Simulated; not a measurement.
Results of r²SCAN (plane waves, PAW) for antifluorite Mg₂Sn.

Numerical settings: plane-wave cutoff 560 eV, 10×10×10 k mesh, Fermi–Dirac smearing 0.01 eV, scalar-relativistic PAW data made under PBE.

The cell has the measured lattice: a = b = c = 6.7665 Å, α = β = γ = 90.00°.

**Question.** What does this level give for the band gap and smallest direct gap on the k points sampled?

**Answer.** 
- band gap: 0.19 eV
- smallest direct gap on the k points sampled: 2.00 eV

Measured, for comparison: band gap 0.36 eV (temperature not stated, no zero-point or thermal correction, indirect, Γ–X; as tabulated in Ryu et al. (2019), arXiv:1905.06140).

Note: cell and atoms aren't relaxed at this level.

Spin–orbit coupling is not included.

The computed numbers hold no vibrational or temperature effects.
